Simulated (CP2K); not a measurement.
# C2H3Cl (SMILES C=CCl) at AM1, part 2 of 2

CP2K 2026.2. The steps go on from the part before.

## 3. The triplet, same level

The input, mol.inp:

```
&GLOBAL
  PROJECT_NAME mol
  RUN_TYPE ENERGY
  PRINT_LEVEL MEDIUM
&END
&FORCE_EVAL
  METHOD Quickstep
  &DFT
    MULTIPLICITY 3
    LSD T
    ! Quickstep
    &QS
      METHOD AM1
      EPS_DEFAULT 1.0E-10
      &SE
        &COULOMB
          CUTOFF [angstrom] 50
          RC_RANGE [angstrom] 0
        &END
        &EXCHANGE
          CUTOFF [angstrom] 50
          RC_RANGE [angstrom] 0
        &END
      &END
    &END
    ! no periodic images
    &POISSON
      PERIODIC NONE
      POISSON_SOLVER ANALYTIC
    &END
    ! self-consistent field
    &SCF
      SCF_GUESS ATOMIC
      EPS_SCF 1.0E-06
      MAX_SCF 100
      ADDED_MOS 8
      &DIAGONALIZATION
        ALGORITHM STANDARD
      &END
      &MIXING
        METHOD DIRECT_P_MIXING
        ALPHA 0.4
      &END
    &END
    ! extra output
    &PRINT
      &MOMENTS
        PERIODIC F
        REFERENCE COM
        MAX_MOMENT 1
      &END
      &MO ON
        ENERGIES T
        OCCUPATION_NUMBERS T
        NDIGITS 6
        &EACH
          QS_SCF 0
        &END
        ADD_LAST NUMERIC
      &END
      &HIRSHFELD OFF
      &END
    &END
  &END
  &SUBSYS
    ! box in angstrom
    &CELL
      ABC 11.8 12.8 12.2
      PERIODIC NONE
    &END
    &COORD
      C      5.430975     6.783035     5.594835
      C      6.271305     6.569455     6.589845
      Cl     6.790215     5.001475     7.073655
      H      5.009785     5.973285     5.012725
      H      5.148145     7.798525     5.345745
      H      6.706595     7.360315     7.187275
    &END
  &END
&END
```

Launch:

```
$ OMP_NUM_THREADS=1 cp2k.psmp -i mol.inp -o mol.out
```

Log:

```text
CP2K| version string:                                       CP2K version 2026.2
 CP2K| Input file name                                                   mol.inp

 GLOBAL| Basis set file name                                           BASIS_SET
 GLOBAL| Potential file name                                           POTENTIAL
 GLOBAL| Coordinate file name                                      __STD_INPUT__
 GLOBAL| Method name                                                        CP2K
 GLOBAL| Project name                                                        mol
 GLOBAL| Run type                                                         ENERGY
 GLOBAL| FFT library                                                       FFTW3
 GLOBAL| Diagonalization library                                       ScaLAPACK
 GLOBAL| Global print level                                               MEDIUM
 GLOBAL| Total number of message passing processes                             1
 GLOBAL| Number of threads for this process                                    1
 GLOBAL| CPU model name                                                  UNKNOWN

 CELL| Volume [angstrom^3]:                                          1842.688000
 CELL| Vector a [angstrom]:      11.800     0.000     0.000   |a| =    11.800000
 CELL| Vector b [angstrom]:       0.000    12.800     0.000   |b| =    12.800000
 CELL| Vector c [angstrom]:       0.000     0.000    12.200   |c| =    12.200000
 CELL| Angle (b,c), alpha [degree]:                                    90.000000
 CELL| Angle (a,c), beta  [degree]:                                    90.000000
 CELL| Angle (a,b), gamma [degree]:                                    90.000000
 CELL| Numerically orthorhombic:                                             YES
 CELL| Periodicity                                                          NONE

 GENERATE|  Preliminary Number of Bonds generated:                             0
 GENERATE|  Achieved consistency in connectivity generation.

                                   2008 - 2015

 SEMIEMPIRICAL|                             Coulomb Integral cutoff/taper values
 SEMIEMPIRICAL| Cutoff [a.u.]                                             94.486
 SEMIEMPIRICAL| Taper  [a.u.]                                             94.486
 SEMIEMPIRICAL| Range  [a.u.]                                              0.000

 SEMIEMPIRICAL|                            Exchange Integral cutoff/taper values
 SEMIEMPIRICAL| Cutoff [a.u.]                                             94.486
 SEMIEMPIRICAL| Taper  [a.u.]                                             94.486
 SEMIEMPIRICAL| Range  [a.u.]                                              0.000

 *** WARNING in qs_environment.F:2191 :: More ADDED_MOs requested for beta ***
 *** spin than available.                                                  ***

 *** WARNING in qs_environment.F:2210 :: More added MOs requested than     ***
 *** available. The full set of unoccupied MOs will be used. Use           ***
 *** 'ADDED_MOS -1' to always use all available MOs and to get rid of this ***
 *** warning.                                                              ***

 ATOMIC KIND INFORMATION

  1. Atomic kind: C                                     Number of atoms:       2

     Orbital Basis Set                                             Carbon_STO-6G

       Number of orbital shell sets:                                           2
       Number of orbital shells:                                               2
       Number of primitive Cartesian functions:                               12
       Number of Cartesian basis functions:                                    4
       Number of spherical basis functions:                                    4
       Norm type:                                                              2

     AE Potential information for                                         Carbon
       Gaussian exponent of the core charge distribution:               3.373250
       Electronic configuration (s p d ...):                       2   2   0   0

  2. Atomic kind: Cl                                    Number of atoms:       1

     Orbital Basis Set                                           Chlorine_STO-6G

       Number of orbital shell sets:                                           2
       Number of orbital shells:                                               2
       Number of primitive Cartesian functions:                               12
       Number of Cartesian basis functions:                                    4
       Number of spherical basis functions:                                    4
       Norm type:                                                              2

     AE Potential information for                                       Chlorine
       Gaussian exponent of the core charge distribution:               2.040608
       Electronic configuration (s p d ...):                       2   5   0   0

  3. Atomic kind: H                                     Number of atoms:       3

     Orbital Basis Set                                           Hydrogen_STO-6G

       Number of orbital shell sets:                                           1
       Number of orbital shells:                                               1
       Number of primitive Cartesian functions:                                6
       Number of Cartesian basis functions:                                    1
       Number of spherical basis functions:                                    1
       Norm type:                                                              2

     AE Potential information for                                       Hydrogen
       Gaussian exponent of the core charge distribution:              12.500000
       Electronic configuration (s p d ...):                       1   0   0   0

 MOLECULE KIND INFORMATION

 All atoms are their own molecule, skipping detailed information

 TOTAL NUMBERS AND MAXIMUM NUMBERS

  Total number of            - Atomic kinds:                                   3
                             - Atoms:                                          6
                             - Shell sets:                                     9
                             - Shells:                                         9
                             - Primitive Cartesian functions:                 54
                             - Cartesian basis functions:                     15
                             - Spherical basis functions:                     15

  Maximum angular momentum of the orbital basis functions:                     1

 MODULE QUICKSTEP: ATOMIC COORDINATES IN ANGSTROM

   Atom Kind Element         X             Y             Z       Z(eff)     Mass
      1    1 C     6      5.430975      6.783035      5.594835   4.0000  12.0107
      2    1 C     6      6.271305      6.569455      6.589845   4.0000  12.0107
      3    2 Cl   17      6.790215      5.001475      7.073655   7.0000  35.4530
      4    3 H     1      5.009785      5.973285      5.012725   1.0000   1.0079
      5    3 H     1      5.148145      7.798525      5.345745   1.0000   1.0079
      6    3 H     1      6.706595      7.360315      7.187275   1.0000   1.0079

 SCF PARAMETERS         Density guess:                                    ATOMIC
                        --------------------------------------------------------
                        max_scf:                                             100
                        max_scf_history:                                       0
                        max_diis:                                              4
                        --------------------------------------------------------
                        eps_scf:                                        1.00E-06
                        eps_scf_history:                                0.00E+00
                        eps_diis:                                       1.00E-01
                        eps_eigval:                                     1.00E-05
                        --------------------------------------------------------
                        level_shift [a.u.]:                             0.000000
                        added MOs                                         5    7
                        --------------------------------------------------------
                        Mixing method:                           DIRECT_P_MIXING
                        --------------------------------------------------------
                        No outer SCF

 PW_GRID| Information for grid number                                          1
 PW_GRID| Cutoff [a.u.]                                                      1.0
 PW_GRID| spherical cutoff:                                                   NO
 PW_GRID|   Bounds   1             -6       5                Points:          12
 PW_GRID|   Bounds   2             -6       5                Points:          12
 PW_GRID|   Bounds   3             -6       5                Points:          12
 PW_GRID| Volume element (a.u.^3)   7.196         Volume (a.u.^3)     12435.0752
 PW_GRID| Grid span                                                    FULLSPACE

 POISSON| Solver                                                        ANALYTIC
 POISSON| Periodicity                                                       NONE

 Extrapolation method: initial_guess

 Spin 1

 Number of electrons:                                                         10
 Number of occupied orbitals:                                                 10
 Number of molecular orbitals:                                                15

 Spin 2

 Number of electrons:                                                          8
 Number of occupied orbitals:                                                  8
 Number of molecular orbitals:                                                15

 Number of orbital functions:                                                 15
 Number of independent orbital functions:                                     15

 SCF WAVEFUNCTION OPTIMIZATION

  Step     Update method      Time    Convergence         Total energy    Change
  ------------------------------------------------------------------------------
     1 P_Mix/Diag. 0.40E+00    0.0     0.40011729       -20.6362190705 -2.06E+01
     2 P_Mix/Diag. 0.40E+00    0.0     0.23580458       -21.8980337408 -1.26E+00
     3 P_Mix/Diag. 0.40E+00    0.0     0.14255291       -22.8278008835 -9.30E-01
     4 P_Mix/Diag. 0.40E+00    0.0     0.08771006       -23.4532756575 -6.25E-01
     5 DIIS/Diag.  0.97E-02    0.0     0.12235647       -23.8552915606 -4.02E-01
     6 P_Mix/Diag. 0.40E+00    0.0     0.00868222       -24.5091143641 -6.54E-01
     7 DIIS/Diag.  0.13E-02    0.0     0.00969762       -24.5093365157 -2.22E-04
     8 DIIS/Diag.  0.29E-02    0.0     0.00617491       -24.5099912469 -6.55E-04
     9 DIIS/Diag.  0.34E-02    0.0     0.00160299       -24.5097609855  2.30E-04
    10 DIIS/Diag.  0.34E-02    0.0     0.00167042       -24.5098087297 -4.77E-05
    11 DIIS/Diag.  0.33E-02    0.0     0.04440425       -24.5098851478 -7.64E-05
    12 DIIS/Diag.  0.55E-03    0.0     0.00450636       -24.5109387294 -1.05E-03
    13 DIIS/Diag.  0.29E-03    0.0     0.00361169       -24.5109688838 -3.02E-05
    14 DIIS/Diag.  0.13E-03    0.0     0.00150773       -24.5109777134 -8.83E-06
    15 DIIS/Diag.  0.56E-04    0.0     0.00049376       -24.5109795903 -1.88E-06
    16 DIIS/Diag.  0.22E-04    0.0     0.00026111       -24.5109798262 -2.36E-07
    17 DIIS/Diag.  0.71E-05    0.0     0.00003151       -24.5109798619 -3.58E-08
    18 DIIS/Diag.  0.40E-05    0.0     0.00002316       -24.5109798633 -1.38E-09
    19 DIIS/Diag.  0.73E-06    0.0     0.00000564       -24.5109798640 -6.51E-10
    20 DIIS/Diag.  0.31E-06    0.0     0.00000221       -24.5109798640 -4.99E-11
    21 DIIS/Diag.  0.21E-06    0.0     0.00000065       -24.5109798640 -7.38E-12

  *** SCF run converged in    21 steps ***

  Core-core repulsion energy [eV]:                            791.68170173032843
  Core Hamiltonian energy [eV]:                             -1060.87161528387242
  Two-electron integral energy [eV]:                         -795.57553645420637
  Electronic energy [eV]:                                   -1458.65938351097566

  Total energy [eV]:                                         -666.97768178064723

  Atomic reference energy [eV]:                               670.87547679519218
  Heat of formation [kcal/mol]:                                89.88529549344500

 MO| ALPHA EIGENVALUES AND OCCUPATION NUMBERS
 MO|
 MO|  Index      Eigenvalue [a.u.]        Eigenvalue [eV]             Occupation
 MO|      1              -1.372923             -37.359121               1.000000
 MO|      2              -1.243586             -33.839701               1.000000
 MO|      3              -0.831466             -22.625351               1.000000
 MO|      4              -0.623756             -16.973254               1.000000
 MO|      5              -0.566674             -15.419996               1.000000
 MO|      6              -0.491899             -13.385246               1.000000
 MO|      7              -0.478918             -13.032034               1.000000
 MO|      8              -0.411658             -11.201787               1.000000
 MO|      9              -0.403295             -10.974203               1.000000
 MO|     10              -0.256019              -6.966618               1.000000
 MO|     11               0.017073               0.464576               0.000000
 MO|     12               0.133191               3.624316               0.000000
 MO|     13               0.137300               3.736119               0.000000
 MO|     14               0.173135               4.711234               0.000000
 MO|     15               0.180310               4.906472               0.000000
 MO| Sum:                                                              10.000000
 MO| E(Fermi):           -0.256019 a.u.         -6.966618 eV
 MO| Band gap:            0.273091 a.u.          7.431194 eV

 MO| BETA EIGENVALUES AND OCCUPATION NUMBERS
 MO|
 MO|  Index      Eigenvalue [a.u.]        Eigenvalue [eV]             Occupation
 MO|      1              -1.307885             -35.589369               1.000000
 MO|      2              -1.195514             -32.531593               1.000000
 MO|      3              -0.799829             -21.764456               1.000000
 MO|      4              -0.603295             -16.416499               1.000000
 MO|      5              -0.546321             -14.866146               1.000000
 MO|      6              -0.455838             -12.403983               1.000000
 MO|      7              -0.409778             -11.150628               1.000000
 MO|      8              -0.389334             -10.594307               1.000000
 MO|      9              -0.089914              -2.446671               0.000000
 MO|     10               0.070981               1.931490               0.000000
 MO|     11               0.126038               3.429668               0.000000
 MO|     12               0.144223               3.924502               0.000000
 MO|     13               0.166200               4.522520               0.000000
 MO|     14               0.185555               5.049219               0.000000
 MO|     15               0.201005               5.469622               0.000000
 MO| Sum:                                                               8.000000
 MO| E(Fermi):           -0.389334 a.u.        -10.594307 eV
 MO| Band gap:            0.299420 a.u.          8.147637 eV

 POPULATION ANALYSIS

 # Atom  Element  Kind  Atomic population (alpha,beta)   Net charge  Spin moment
      1     C        1           2.372939     1.693686    -0.066625     0.679253
      2     C        1           2.359395     1.866768    -0.226163     0.492627
      3     Cl       2           3.960612     3.084317    -0.044929     0.876295
      4     H        3           0.419003     0.450542     0.130455    -0.031538
      5     H        3           0.450823     0.457659     0.091518    -0.006836
      6     H        3           0.437228     0.447028     0.115744    -0.009801
 # Total charge and spin        10.000000     8.000000     0.000000

 SE_DIPOLE| Dipole type                                             non-periodic
 SE_DIPOLE| Moment [a.u.]           0.43476114      -0.65694417       0.46509398
 SE_DIPOLE| Moment [Debye]          1.10505250      -1.66978536       1.18215086
 SE_DIPOLE| Derivative [a.u.]       0.00000000       0.00000000       0.00000000

 ENERGY| Total FORCE_EVAL ( QS ) energy [hartree]            -24.510979864037530

 MEMORY| Estimated peak process memory [MiB]                                 138

 -------------------------------------------------------------------------------
 ----                             MULTIGRID INFO                            ----
 -------------------------------------------------------------------------------
 total grid count     :           930              cutoff [a.u.]            1.00

 -------------------------------------------------------------------------------
 -                                                                             -
 -                                T I M I N G                                  -
 -                                                                             -
 -------------------------------------------------------------------------------
 SUBROUTINE                       CALLS  ASD         SELF TIME        TOTAL TIME
                                MAXIMUM       AVERAGE  MAXIMUM  AVERAGE  MAXIMUM
 CP2K                                 1  1.0    0.002    0.002    0.042    0.042
 qs_energies                          1  2.0    0.000    0.000    0.036    0.036
 scf_env_do_scf                       1  3.0    0.000    0.000    0.035    0.035
 scf_env_do_scf_inner_loop           21  4.0    0.001    0.001    0.035    0.035
 qs_scf_new_mos                      21  5.0    0.000    0.000    0.026    0.026
 calculate_dm_sparse                 42  6.0    0.000    0.000    0.017    0.017
 cp_dbcsr_plus_fm_fm_t               42  7.0    0.000    0.000    0.017    0.017
 dbcsr_multiply_generic              42  8.0    0.001    0.001    0.013    0.013
 qs_ks_update_qs_env                 21  5.0    0.000    0.000    0.007    0.007
 make_m2s                            84  9.0    0.000    0.000    0.007    0.007
 rebuild_ks_matrix                   21  6.0    0.000    0.000    0.007    0.007
 build_se_fock_matrix                21  7.0    0.000    0.000    0.007    0.007
 build_fock_matrix_coulomb           21  8.0    0.001    0.001    0.006    0.006
 dbcsr_finalize                     733 10.2    0.001    0.001    0.004    0.004
 dbcsr_complete_redistribute        126  8.3    0.002    0.002    0.004    0.004
 -------------------------------------------------------------------------------

 -------------------------------------------------------------------------------
```

Run time: 0.24 s. Hardware: 1 thread of Arm Neoverse V2, shared host.

## 4. What came out

The summary covers parts 1 to 2.

Level: AM1.

```
                                        quantity          value
                           singlet: total energy   -24.64366 Eh
                          singlet: dipole moment         1.28 D
                            singlet: HOMO energy      -10.32 eV
                            singlet: LUMO energy        0.85 eV
                          singlet: HOMO–LUMO gap       11.17 eV
                      singlet: heat of formation   6.6 kcal/mol
                           triplet: total energy   -24.51098 Eh
                          triplet: dipole moment         2.33 D
     triplet: HOMO energy (highest over α and β)       -6.97 eV
      triplet: LUMO energy (lowest over α and β)       -2.45 eV
                      triplet: heat of formation  89.9 kcal/mol
vertical energy of the triplet above the singlet       3.610 eV
```

In words: At this shape the triplet lies 3.61 eV (83 kcal/mol) above the singlet. Experiment gives 1.45 D for the dipole moment (NIST CCCBDB), so the computed value is 0.17 D (12 %) too low.
